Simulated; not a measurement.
# CH6BO+ (SMILES B[OH+]C): functionals against CCSD(T) at one geometry

A test off equilibrium: a structure displaced at random from a GFN2-xTB minimum is computed at several levels, and each is set against CCSD(T).

Method: single points in def2-TZVPP; program: unnamed code, Gaussian basis.

Correlated methods freeze the cores. B3LYP uses VWN-RPA correlation.

### Step 1. The starting structure

9 atoms, charge 1, spin multiplicity 1.

Atoms are counted from 1 here; the program's logs count them from 0.

Bond lengths: B1–O2 1.478 Å, B1–H4 1.008 Å, B1–H5 1.299 Å, O2–H6 0.609 Å, C3–H7 1.159 Å, C3–H8 1.162 Å, C3–H9 1.000 Å. Angles: O2–B1–H4 116.8°, O2–B1–H5 107.9°, H4–B1–H5 131.8°, B1–O2–H6 112.2°, H7–C3–H8 100.3°, H7–C3–H9 125.0°, H8–C3–H9 111.8°.

Coordinates:

```
B    -0.5190    0.8969   -1.0153
O    -0.1653    0.7019    0.4069
C     0.5282   -0.7147    0.7261
H    -1.0769    0.1773   -1.4468
H     0.3022    1.7715   -1.5143
H    -0.6423    0.7832    0.7760
H     1.4546   -0.6805    0.0306
H    -0.0664   -1.5841    0.2360
H     0.5606   -0.8028    1.7217
```

### Step 2. CCSD(T)/def2-TZVPP

run/in.yaml

```yaml
crystal:
  periodic: [false, false, false]
  atoms:
    - {symbol: B, position_ang: [-0.519000, 0.896900, -1.015300]}
    - {symbol: O, position_ang: [-0.165300, 0.701900, 0.406900]}
    - {symbol: C, position_ang: [0.528200, -0.714700, 0.726100]}
    - {symbol: H, position_ang: [-1.076900, 0.177300, -1.446800]}
    - {symbol: H, position_ang: [0.302200, 1.771500, -1.514300]}
    - {symbol: H, position_ang: [-0.642300, 0.783200, 0.776000]}
    - {symbol: H, position_ang: [1.454600, -0.680500, 0.030600]}
    - {symbol: H, position_ang: [-0.066400, -1.584100, 0.236000]}
    - {symbol: H, position_ang: [0.560600, -0.802800, 1.721700]}
basis:
  gaussian: {orbitals: def2-TZVPP}
total_charge: 1
correlation: {method: ccsd_t}
output: {forces: true}
```

The command line of these runs was not kept.

The program printed, cut to the lines that bear on the results:

```text
Functional definition: HF
  name "HF"
  cite "Fock, Z. Phys. 61, 126 (1930) doi:10.1007/BF01340294"
  parent pbe
[...]
1029 factors; integrals over basis functions are off by at most 1.2e-3 eV
[...]
mean field -3818.48048063 eV, -140.3265694041 hartree, gradient 8.8e-7 eV, S^2 0.000000; 0 other end points of the search recorded, 0 dependent functions left out
3 core orbitals not correlated: weight in the atoms' cores, before any rotation towards them, 1.000 or more for the frozen orbitals, at most 0.000 for the correlated occupied ones
reference -3818.48048063 eV, -140.3265694041 hartree; 9, 9 occupied and 165, 165 virtual orbitals, 1029 factors
second order -13.46075895 eV of doubles, -0.00000000 eV of singles
cycle   1  -14.07627383 eV  change   -6.2e-1 eV  update   7.0e-2
[...]
cycle  10  -14.47594307 eV  change    1.6e-5 eV  update   1.0e-5
perturbative correction -0.43568619 eV, -0.0160111722 hartree
[...]
working
Total energy: -3833.39210989 eV, -140.8745616719 hartree
Atom 0 at    -0.519000     0.896900    -1.015300 Å, force     6.977552     6.067664     1.233236 eV/Å
Atom 1 at    -0.165300     0.701900     0.406900 Å, force    58.603405   -11.568066   -45.029325 eV/Å
Atom 2 at     0.528200    -0.714700     0.726100 Å, force    -0.124195    -0.728352    -7.233964 eV/Å
Atom 3 at    -1.076900     0.177300    -1.446800 Å, force    -4.435375    -4.639249    -2.894367 eV/Å
Atom 4 at     0.302200     1.771500    -1.514300 Å, force    -1.923485    -1.340991     0.627010 eV/Å
Atom 5 at    -0.642300     0.783200     0.776000 Å, force   -58.847630     9.858144    46.543273 eV/Å
Atom 6 at     1.454600    -0.680500     0.030600 Å, force    -1.092995     0.314864     2.066725 eV/Å
Atom 7 at    -0.066400    -1.584100     0.236000 Å, force     0.226044     1.831977     0.974600 eV/Å
Atom 8 at     0.560600    -0.802800     1.721700 Å, force     0.616679     0.204010     3.712813 eV/Å
Dipole moment:    -0.177197    -0.168992     0.073774 e Å
```

It took 85 s on 4 threads, shared host; peak memory 3.4 GiB.

### Step 3. PBE0-D4/def2-TZVPP

Changes to run/in.yaml since step 2:

```diff
@@ -15,3 +15,3 @@
 total_charge: 1
-correlation: {method: ccsd_t}
-output: {forces: true}
+hamiltonian: {xc: pbe0, dispersion: d4}
+output: {forces: true, orbitals: {seedname: orbitals}}
```

The program printed, cut to the lines that bear on the results:

```text
Functional definition: PBE0
  name "PBE0"
  cite "Adamo & Barone, J. Chem. Phys. 110, 6158 (1999) doi:10.1063/1.478522"
  cite "Perdew, Burke & Ernzerhof, Phys. Rev. Lett. 77, 3865 (1996) doi:10.1103/PhysRevLett.77.3865"
[... 1 set-up line as earlier in the session ...]
[...]
854 factors; their error is unknown
[...]
mean field -3836.43503942 eV, -140.9863872698 hartree, gradient 1.3e-5 eV, S^2 0.000000; 0 other end points of the search recorded, 0 dependent functions left out
[...]
reference -3836.43506709 eV, -140.9863882866 hartree; 12, 12 occupied and 165, 165 virtual orbitals, 854 factors
Total energy: -3836.50207691 eV, -140.9888508521 hartree
Atom 0 at    -0.519000     0.896900    -1.015300 Å, force     7.000333     6.052750     1.512025 eV/Å
Atom 1 at    -0.165300     0.701900     0.406900 Å, force    58.496452   -11.658634   -45.178179 eV/Å
Atom 2 at     0.528200    -0.714700     0.726100 Å, force    -0.164063    -0.563419    -7.310608 eV/Å
Atom 3 at    -1.076900     0.177300    -1.446800 Å, force    -4.455255    -4.678385    -2.915900 eV/Å
Atom 4 at     0.302200     1.771500    -1.514300 Å, force    -1.885486    -1.304458     0.614919 eV/Å
Atom 5 at    -0.642300     0.783200     0.776000 Å, force   -58.733838     9.859204    46.462520 eV/Å
Atom 6 at     1.454600    -0.680500     0.030600 Å, force    -1.107703     0.290767     2.071509 eV/Å
Atom 7 at    -0.066400    -1.584100     0.236000 Å, force     0.245975     1.820161     0.980532 eV/Å
Atom 8 at     0.560600    -0.802800     1.721700 Å, force     0.603584     0.182014     3.763181 eV/Å
Dipole moment:    -0.173646    -0.167694     0.075133 e Å
```

Wall time 1.4 s (4 threads, shared host); peak memory 0.3 GiB.

### Step 4. wB97M-V/def2-TZVPP

Changes to run/in.yaml since step 3:

```diff
@@ -15,3 +15,3 @@
 total_charge: 1
-hamiltonian: {xc: pbe0, dispersion: d4}
-output: {forces: true, orbitals: {seedname: orbitals}}
+hamiltonian: {xc: {name: wB97M-V}}
+output: {forces: true}
```

The program printed, cut to the lines that bear on the results:

```text
Functional definition: wB97M-V
  name "wB97M-V"
  cite "Mardirossian & Head-Gordon, J. Chem. Phys. 144, 214110 (2016) doi:10.1063/1.4952647"
  cite "Becke, J. Chem. Phys. 107, 8554 (1997) doi:10.1063/1.475007"
  cite "Vydrov & Van Voorhis, J. Chem. Phys. 133, 244103 (2010) doi:10.1063/1.3521275"
  # Of w^i u^j: cxij and so on, Table III.
[...]
  gx(w, u) = 1 - cx + cx01*u + cx10*w
  gss(w, u) = css00 + css04*u^4 + css10*w + css20*w^2 + css43*w^4*u^3
  gos(w, u) = cos00 + cos10*w + (cos20 + cos21*u)*w^2 + (cos60 + cos61*u)*w^6
[...]
      + integral(e_c_pw_mod_opposite_spin*gos(b97_w_opposite, b97_u_opposite)) + vv10(b, c)
854 factors; their error is unknown
238 factors; integrals over basis functions are off by at most 1.8e-5 eV
[...]
Total energy: -3839.25441045 eV, -141.0899972439 hartree
Atom 0 at    -0.519000     0.896900    -1.015300 Å, force     6.898586     5.995849     1.201793 eV/Å
Atom 1 at    -0.165300     0.701900     0.406900 Å, force    58.314666   -11.501443   -44.976359 eV/Å
Atom 2 at     0.528200    -0.714700     0.726100 Å, force    -0.055586    -0.771357    -7.188634 eV/Å
Atom 3 at    -1.076900     0.177300    -1.446800 Å, force    -4.311318    -4.501513    -2.807344 eV/Å
Atom 4 at     0.302200     1.771500    -1.514300 Å, force    -1.962624    -1.409356     0.675997 eV/Å
Atom 5 at    -0.642300     0.783200     0.776000 Å, force   -58.614506     9.856613    46.366177 eV/Å
Atom 6 at     1.454600    -0.680500     0.030600 Å, force    -1.156907     0.281851     2.094816 eV/Å
Atom 7 at    -0.066400    -1.584100     0.236000 Å, force     0.286795     1.867560     1.004297 eV/Å
Atom 8 at     0.560600    -0.802800     1.721700 Å, force     0.600893     0.181796     3.629256 eV/Å
Dipole moment:    -0.177348    -0.174688     0.080708 e Å
```

Run time: 3.8 s. Hardware: 4 threads, shared host; peak memory 0.38 GiB.

### Step 5. r2SCAN-D4/def2-TZVPP

Changes to run/in.yaml since step 4:

```diff
@@ -15,3 +15,3 @@
 total_charge: 1
-hamiltonian: {xc: {name: wB97M-V}}
+hamiltonian: {xc: r2scan, dispersion: d4}
 output: {forces: true}
```

The log in run was not kept; the run's report gives a total energy of -3838.841989 eV.

Wall time 2 s (4 threads, shared host); peak memory 0.18 GiB.

### Step 6. PBE-D4/def2-TZVPP

Changes to run/in.yaml since step 5:

```diff
@@ -15,3 +15,3 @@
 total_charge: 1
-hamiltonian: {xc: r2scan, dispersion: d4}
+hamiltonian: {xc: pbe, dispersion: d4}
 output: {forces: true}
```

The program printed, cut to the lines that bear on the results:

```text
Functional definition: PBE
  name "PBE"
[... 2 set-up lines as earlier in the session ...]
[...]
854 factors; their error is unknown
[...]
mean field -3835.78396458 eV, -140.9624607106 hartree, gradient 2.1e-5 eV, S^2 0.000000; 0 other end points of the search recorded, 0 dependent functions left out
[...]
reference -3835.78400209 eV, -140.9624620889 hartree; 12, 12 occupied and 165, 165 virtual orbitals, 854 factors
Total energy: -3835.86545200 eV, -140.9654553179 hartree
Atom 0 at    -0.519000     0.896900    -1.015300 Å, force     6.789490     6.008723     1.295483 eV/Å
Atom 1 at    -0.165300     0.701900     0.406900 Å, force    58.662216   -11.301558   -45.100434 eV/Å
Atom 2 at     0.528200    -0.714700     0.726100 Å, force    -0.111530    -0.645749    -7.123733 eV/Å
Atom 3 at    -1.076900     0.177300    -1.446800 Å, force    -4.486265    -4.753197    -2.960534 eV/Å
Atom 4 at     0.302200     1.771500    -1.514300 Å, force    -1.747233    -1.164729     0.553383 eV/Å
Atom 5 at    -0.642300     0.783200     0.776000 Å, force   -58.937608     9.870551    46.629922 eV/Å
Atom 6 at     1.454600    -0.680500     0.030600 Å, force    -0.906566     0.273034     1.874589 eV/Å
Atom 7 at    -0.066400    -1.584100     0.236000 Å, force     0.144874     1.575010     0.856768 eV/Å
Atom 8 at     0.560600    -0.802800     1.721700 Å, force     0.592622     0.137914     3.974557 eV/Å
Dipole moment:    -0.173901    -0.153669     0.078579 e Å
```

Run time: 1.1 s. Hardware: 4 threads, shared host; peak memory 0.16 GiB.

### Step 7. B3LYP-D4/def2-TZVPP

Changes to run/in.yaml since step 6:

```diff
@@ -15,3 +15,3 @@
 total_charge: 1
-hamiltonian: {xc: pbe, dispersion: d4}
+hamiltonian: {xc: {name: B3LYP}, dispersion: d4}
 output: {forces: true}
```

The log in run was not kept; the run's report gives a total energy of -3841.709695 eV.

Run time: 1.5 s. Hardware: 4 threads, shared host; peak memory 0.3 GiB.

### Step 8. wB97X-V/def2-TZVPP

Changes to run/in.yaml since step 7:

```diff
@@ -15,3 +15,3 @@
 total_charge: 1
-hamiltonian: {xc: {name: B3LYP}, dispersion: d4}
+hamiltonian: {xc: {name: wB97X-V}}
 output: {forces: true}
```

The log in run was not kept; the run's report gives a total energy of -3839.958637 eV.

It took 3.9 s on 4 threads, shared host; peak memory 0.36 GiB.

### Step 9. The levels compared

| method | RMS force component (eV/Å) | RMS error against CCSD(T) (eV/Å) | angle to CCSD(T) forces (°) |
| --- | --- | --- | --- |
| CCSD(T) | 20.675 | reference | reference |
| PBE0-D4 | 20.662 | 0.083 | 0.2 |
| wB97M-V | 20.595 | 0.100 | 0.2 |
| r2SCAN-D4 | 20.581 | 0.115 | 0.2 |
| PBE-D4 | 20.695 | 0.133 | 0.4 |
| B3LYP-D4 | 20.524 | 0.172 | 0.2 |
| wB97X-V | 20.680 | 0.051 | 0.1 |

Energy less the free neutral atoms in their ground states at the same level (atoms from separate runs):

Differences are taken before rounding.

| method | rung | energy less atoms (kcal/mol) | from CCSD(T) (kcal/mol) |
| --- | --- | --- | --- |
| PBE-D4 | GGA | -346.4 | -20.1 |
| r2SCAN-D4 | meta-GGA | -343.2 | -16.9 |
| PBE0-D4 | hybrid | -339.1 | -12.8 |
| B3LYP-D4 | hybrid | -343.6 | -17.3 |
| wB97X-V | range-separated hybrid | -341.4 | -15.1 |
| wB97M-V | range-separated hybrid | -346.5 | -20.2 |
| Hartree-Fock | wavefunction | -180.3 | +146.1 |
| MP2 | wavefunction | -333.0 | -6.7 |
| CCSD | wavefunction | -320.2 | +6.2 |
| CCSD(T) | wavefunction | -326.3 | 0 |

Cost and force error (times from a shared host):

| method | time | RMS force error (eV/Å) |
| --- | --- | --- |
| CCSD(T) | 85 s | 0 |
| PBE0-D4 | 1.4 s | 0.083 |
| wB97M-V | 3.8 s | 0.100 |
| r2SCAN-D4 | 2 s | 0.115 |
| PBE-D4 | 1.1 s | 0.133 |
| B3LYP-D4 | 1.5 s | 0.172 |
| wB97X-V | 3.9 s | 0.051 |

### Step 10. Outcome

```
                                  quantity                                                                                            value
energy less free atoms, CCSD(T)/def2-TZVPP                                                                                  -326.3 kcal/mol
                       RMS force component                                                           20.524 to 20.695 eV/Å over the methods
                           RMS force error  PBE0-D4 0.083, wB97M-V 0.100, r2SCAN-D4 0.115, PBE-D4 0.133, B3LYP-D4 0.172, wB97X-V 0.051 eV/Å
                    HOMO and LUMO, PBE0-D4                                                                              -15.62 and -8.19 eV
                             T1 diagnostic                                                                                            0.009
```

**Reading.** Against CCSD(T) the functionals' energies less atoms differ by -20.2 to -12.8 kcal/mol, PBE-D4 by -20.1 kcal/mol. A larger basis would deepen the CCSD(T) value, while the functionals are nearly converged already, so the order here is not reliable. For forces wB97X-V does best and B3LYP-D4 worst. Frozen-core CCSD(T) forces in triple zeta carry basis errors of their own, and this is one geometry, so small gaps rank nothing.
